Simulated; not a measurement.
# C₃H₇Cl: a spread of methods and bases

Aim: run C₃H₇Cl under a spread of inputs, and see what each costs and gives.

The runs use an electronic-structure code, Gaussian basis; the settings change from run to run.

## Step 1: The relaxed structure

The geometry comes from an earlier relaxation with PBE0-D4 in a triple-zeta def2 set; it is a stationary point, not always the lowest conformer.

SMILES `CCCCl`, 11 atoms, charge 0, spin multiplicity 1.

Atoms are counted from 1 here; the program's logs count them from 0.

Bond lengths: C1–C2 1.517 Å, C1–H5 1.091 Å, C1–H6 1.092 Å, C1–H7 1.094 Å, C2–C3 1.511 Å, C2–H8 1.094 Å, C2–H9 1.097 Å, C3–Cl4 1.790 Å, C3–H10 1.089 Å, C3–H11 1.091 Å. Angles: C2–C1–H5 111.0°, C2–C1–H6 111.0°, C2–C1–H7 111.1°, H5–C1–H6 108.0°, H5–C1–H7 107.8°, H6–C1–H7 107.8°, C1–C2–C3 114.0°, C1–C2–H8 110.4°, C1–C2–H9 109.9°, C3–C2–H8 109.0°, C3–C2–H9 106.7°, H8–C2–H9 106.5°, C2–C3–Cl4 112.2°, C2–C3–H10 111.6°, C2–C3–H11 111.6°, Cl4–C3–H10 106.1°, Cl4–C3–H11 106.2°, H10–C3–H11 108.9°.

Geometry (Å):

```xyz
11

C    -0.81137    1.00397    0.04262
C    -0.13631   -0.24683    0.57360
C     0.97315   -0.76808   -0.31051
Cl    0.36772   -1.31975   -1.90178
H    -1.27578    0.81605   -0.92704
H    -1.58796    1.34932    0.72774
H    -0.09053    1.81673   -0.08321
H    -0.87207   -1.04180    0.72657
H     0.31093   -0.04250    1.55400
H     1.47152   -1.62716    0.13670
H     1.71598    0.00315   -0.51811
```

## Step 2: CAM-B3LYP/def2-SVP

This run has unrestricted orbitals.

Contents of in.yaml:

```yaml
crystal:
  periodic: [false, false, false]
  atoms:
    - {symbol: C, position_ang: [-0.811366, 1.003974, 0.042623]}
    - {symbol: C, position_ang: [-0.136306, -0.246827, 0.573601]}
    - {symbol: C, position_ang: [0.973151, -0.768084, -0.310508]}
    - {symbol: Cl, position_ang: [0.367723, -1.319749, -1.901777]}
    - {symbol: H, position_ang: [-1.275777, 0.816045, -0.927035]}
    - {symbol: H, position_ang: [-1.587956, 1.349320, 0.727738]}
    - {symbol: H, position_ang: [-0.090532, 1.816733, -0.083207]}
    - {symbol: H, position_ang: [-0.872074, -1.041799, 0.726571]}
    - {symbol: H, position_ang: [0.310934, -0.042504, 1.553995]}
    - {symbol: H, position_ang: [1.471519, -1.627163, 0.136704]}
    - {symbol: H, position_ang: [1.715982, 0.003155, -0.518106]}
basis:
  gaussian: {orbitals: def2-SVP}
magnetization: {spin_polarized: true, initial_magnetization: 0}
hamiltonian: {xc: {name: CAM-B3LYP}}
output: {forces: true}
```

Run with:

```sh
$ dft run in.yaml --threads 2 --pin off --events-out ev --progress --plain --max-ram 4352MiB
```

Output, shortened:

```text
Functional definition: CAM-B3LYP
  name "CAM-B3LYP"
  cite "Yanai, Tew & Handy, Chem. Phys. Lett. 393, 51 (2004) doi:10.1016/j.cplett.2004.06.011"
  cite "Iikura, Tsuneda, Yanai & Hirao, J. Chem. Phys. 115, 3540 (2001) doi:10.1063/1.1383587"
  cite "Becke, Phys. Rev. A 38, 3098 (1988) doi:10.1103/PhysRevA.38.3098"
  cite "Lee, Yang & Parr, Phys. Rev. B 37, 785 (1988) doi:10.1103/PhysRevB.37.785"
  cite "Vosko, Wilk & Nusair, Can. J. Phys. 58, 1200 (1980) doi:10.1139/p80-159"
[...]
  # Exact exchange under (alpha + beta erf(omega r))/r, Becke's under what is left of 1/r.
[...]
959 factors; integrals over basis functions are off by at most 1.5e-3 eV
281 factors; integrals over basis functions are off by at most 7.6e-6 eV
[...]
mean field -15740.18538559 eV, -578.4411438395 hartree, gradient 2.5e-5 eV, S^2 0.000000; 0 other end points of the search recorded, 0 dependent functions left out
[...]
reference -15740.18549147 eV, -578.4411477306 hartree; 21, 21 occupied and 74, 74 virtual orbitals, 959 factors
Total energy: -15740.18549147 eV, -578.4411477306 hartree
Atom 0 at    -0.811366     1.003974     0.042623 Å, force     0.025677    -0.108661     0.077906 eV/Å
Atom 1 at    -0.136306    -0.246827     0.573601 Å, force     0.087964     0.122097    -0.085392 eV/Å
Atom 2 at     0.973151    -0.768084    -0.310508 Å, force    -0.162808    -0.042727    -0.081332 eV/Å
Atom 3 at     0.367723    -1.319749    -1.901777 Å, force    -0.085051    -0.071225    -0.217642 eV/Å
Atom 4 at    -1.275777     0.816045    -0.927035 Å, force    -0.102920    -0.055661    -0.246305 eV/Å
Atom 5 at    -1.587956     1.349320     0.727738 Å, force    -0.201802     0.102345     0.167123 eV/Å
Atom 6 at    -0.090532     1.816733    -0.083207 Å, force     0.171321     0.210111    -0.032931 eV/Å
Atom 7 at    -0.872074    -1.041799     0.726571 Å, force    -0.171064    -0.197763     0.037964 eV/Å
Atom 8 at     0.310934    -0.042504     1.553995 Å, force     0.075387     0.043500     0.228850 eV/Å
Atom 9 at     1.471519    -1.627163     0.136704 Å, force     0.153610    -0.189395     0.147956 eV/Å
Atom 10 at     1.715982     0.003155    -0.518106 Å, force     0.209685     0.187378     0.003802 eV/Å
Dipole moment:     0.098528     0.125664     0.354862 e Å
```

Run time: 3.5 s. Hardware: 2 threads of Arm Neoverse V1, shared host; peak memory 0.27 GiB.

Largest force 0.285 eV/Å, dipole 1.87 D, ⟨S²⟩ 0.000.

## Step 3: HSE06/cc-pVDZ

Set apart from the defaults: D4 dispersion, high accuracy, the search for lower states set to full.

Edit in.yaml of step 2 so:

```diff
@@ -15,5 +15,6 @@
 basis:
-  gaussian: {orbitals: def2-SVP}
-magnetization: {spin_polarized: true, initial_magnetization: 0}
-hamiltonian: {xc: {name: CAM-B3LYP}}
+  gaussian: {orbitals: cc-pVDZ}
+hamiltonian: {xc: {name: HSE06}, dispersion: d4}
+accuracy: high
+scf: {lower_state_search: full}
 output: {forces: true}
```

The command is unchanged.

Output, shortened:

```text
Functional definition: HSE06
  name "HSE06"
  cite "Heyd, Scuseria & Ernzerhof, J. Chem. Phys. 118, 8207 (2003) doi:10.1063/1.1564060"
  cite "Krukau, Vydrov, Izmaylov & Scuseria, J. Chem. Phys. 125, 224106 (2006) doi:10.1063/1.2404663"
  cite "Heyd & Scuseria, J. Chem. Phys. 120, 7274 (2004) doi:10.1063/1.1668634"
  cite "Ernzerhof & Perdew, J. Chem. Phys. 109, 3313 (1998) doi:10.1063/1.476928"
  cite "Perdew, Burke & Ernzerhof, Phys. Rev. Lett. 77, 3865 (1996) doi:10.1103/PhysRevLett.77.3865"
  parent pbe
[...]
  # The whole range is PBE's own exchange, as in plane waves. The composition of these papers is wPBEh.
[...]
2345 factors; integrals over basis functions are off by at most 3.9e-9 eV
100 factors; integrals over basis functions are off by at most 1.5e-9 eV
[...]
Atom 1 at    -0.136306    -0.246827     0.573601 Å, force     0.033503     0.149069    -0.187990 eV/Å
Atom 2 at     0.973151    -0.768084    -0.310508 Å, force    -0.206707     0.044884     0.082124 eV/Å
Atom 3 at     0.367723    -1.319749    -1.901777 Å, force    -0.074020    -0.084906    -0.239185 eV/Å
Atom 4 at    -1.275777     0.816045    -0.927035 Å, force    -0.128495    -0.047813    -0.273272 eV/Å
Atom 5 at    -1.587956     1.349320     0.727738 Å, force    -0.211458     0.096532     0.182461 eV/Å
Atom 6 at    -0.090532     1.816733    -0.083207 Å, force     0.190305     0.226440    -0.037400 eV/Å
Atom 7 at    -0.872074    -1.041799     0.726571 Å, force    -0.196597    -0.221051     0.051550 eV/Å
Atom 8 at     0.310934    -0.042504     1.553995 Å, force     0.117966     0.042223     0.255372 eV/Å
Atom 9 at     1.471519    -1.627163     0.136704 Å, force     0.157183    -0.247114     0.127987 eV/Å
Atom 10 at     1.715982     0.003155    -0.518106 Å, force     0.229378     0.217635    -0.059767 eV/Å
Dipole moment:     0.091139     0.148041     0.389561 e Å
```

It took 8.5 s on 2 threads of Arm Neoverse V1, shared host; peak memory 0.39 GiB.

Largest force 0.322 eV/Å, dipole 2.05 D.

## Step 4: RPBE/aug-pcseg-2

This run has charge +1, multiplicity 2.

Edit in.yaml of step 3 so:

```diff
@@ -15,6 +15,6 @@
 basis:
-  gaussian: {orbitals: cc-pVDZ}
-hamiltonian: {xc: {name: HSE06}, dispersion: d4}
-accuracy: high
-scf: {lower_state_search: full}
+  gaussian: {orbitals: aug-pcseg-2}
+total_charge: 1
+magnetization: {spin_polarized: true, initial_magnetization: 1}
+hamiltonian: {xc: {name: RPBE}}
 output: {forces: true}
```

Same command.

Output, shortened:

```text
Functional definition: RPBE
  name "RPBE"
  cite "Hammer, Hansen & Nørskov, Phys. Rev. B 59, 7413 (1999) doi:10.1103/PhysRevB.59.7413"
  cite "Perdew, Burke & Ernzerhof, Phys. Rev. Lett. 77, 3865 (1996) doi:10.1103/PhysRevLett.77.3865"
[...]
1362 factors; their error is unknown
[...]
mean field -15738.73622443 eV, -578.3878881492 hartree, gradient 5.5e-6 eV, S^2 0.751712; 8 other end points of the search recorded, 0 dependent functions left out
[...]
reference -15738.73627570 eV, -578.3878900332 hartree; 21, 20 occupied and 328, 329 virtual orbitals, 1362 factors
Total energy: -15738.73627570 eV, -578.3878900332 hartree
Atom 0 at    -0.811366     1.003974     0.042623 Å, force     0.091035     0.416792     0.390494 eV/Å
Atom 1 at    -0.136306    -0.246827     0.573601 Å, force    -0.158505     0.251087    -0.432071 eV/Å
Atom 2 at     0.973151    -0.768084    -0.310508 Å, force    -0.895556    -0.935954     0.331449 eV/Å
Atom 3 at     0.367723    -1.319749    -1.901777 Å, force     0.281336     0.022209     0.060196 eV/Å
Atom 4 at    -1.275777     0.816045    -0.927035 Å, force    -0.452539    -0.286027    -0.260228 eV/Å
Atom 5 at    -1.587956     1.349320     0.727738 Å, force    -0.393235     0.287684    -0.007667 eV/Å
Atom 6 at    -0.090532     1.816733    -0.083207 Å, force     0.179282     0.214919     0.254014 eV/Å
Atom 7 at    -0.872074    -1.041799     0.726571 Å, force    -0.277544    -0.254820    -0.173317 eV/Å
Atom 8 at     0.310934    -0.042504     1.553995 Å, force     0.426952     0.257047     0.186500 eV/Å
Atom 9 at     1.471519    -1.627163     0.136704 Å, force     0.663496    -0.424696    -0.131275 eV/Å
Atom 10 at     1.715982     0.003155    -0.518106 Å, force     0.535278     0.451759    -0.218096 eV/Å
Dipole moment:     0.182101     0.034028     0.265555 e Å
```

It took 2.8 min on 2 threads of Arm Neoverse V1, shared host; peak memory 1.8 GiB.

Largest force 1.337 eV/Å, ⟨S²⟩ 0.752.

## Step 5: BLYP/def2-TZVP

This run has atoms shaken by 0.03 Å, a point charge of 1.00 e beside it.

Contents of in.yaml:

```yaml
crystal:
  periodic: [false, false, false]
  atoms:
    - {symbol: C, position_ang: [-0.781658, 1.027726, 0.027718]}
    - {symbol: C, position_ang: [-0.140205, -0.226283, 0.554608]}
    - {symbol: C, position_ang: [1.016242, -0.778493, -0.284363]}
    - {symbol: Cl, position_ang: [0.401548, -1.339926, -1.859589]}
    - {symbol: H, position_ang: [-1.279118, 0.838278, -0.875941]}
    - {symbol: H, position_ang: [-1.566310, 1.401646, 0.742414]}
    - {symbol: H, position_ang: [-0.077958, 1.841351, -0.090357]}
    - {symbol: H, position_ang: [-0.884823, -1.077556, 0.786813]}
    - {symbol: H, position_ang: [0.349250, -0.044626, 1.573486]}
    - {symbol: H, position_ang: [1.482732, -1.670802, 0.182351]}
    - {symbol: H, position_ang: [1.699763, 0.032432, -0.514513]}
basis:
  gaussian: {orbitals: def2-TZVP, point_charges: [{charge: 1.00, position_ang: [5.939, -0.327, 0.466]}]}
hamiltonian: {xc: {name: BLYP}}
```

Same command.

Output:

```text
Functional definition: BLYP
  name "BLYP"
  cite "Becke, Phys. Rev. A 38, 3098 (1988) doi:10.1103/PhysRevA.38.3098"
  cite "Lee, Yang & Parr, Phys. Rev. B 37, 785 (1988) doi:10.1103/PhysRevB.37.785"
  parameter beta = 0.0042
  parameter a = 0.04918
  parameter b = 0.132
  parameter c = 0.2533
  parameter d = 0.349
  exchange = b88_x(beta = beta)
  correlation = lyp_c(a = a, b = b, c = c, d = d)
1104 factors; their error is unknown
mean field evaluation 1: about -15731.7033 eV, gradient 8.1e1 eV
mean field evaluation 2: about -15692.6457 eV, gradient 1.4e2 eV
mean field evaluation 4: about -15747.2059 eV, gradient 1.0e1 eV
mean field evaluation 8: about -15747.4395 eV, gradient 2.4e-1 eV
mean field evaluation 16: about -15747.3977 eV, gradient 4.5e-4 eV
mean field -15747.39769294 eV, -578.7061912461 hartree, gradient 8.3e-5 eV, S^2 0.000000; 0 other end points of the search recorded, 0 dependent functions left out
reference -15747.39806271 eV, -578.7062048349 hartree; 21, 21 occupied and 151, 151 virtual orbitals, 1104 factors
Total energy: -15747.39806271 eV, -578.7062048349 hartree
```

Wall time 2.2 s (2 threads of Arm Neoverse V1, shared host).

[end of part 1 of 2]
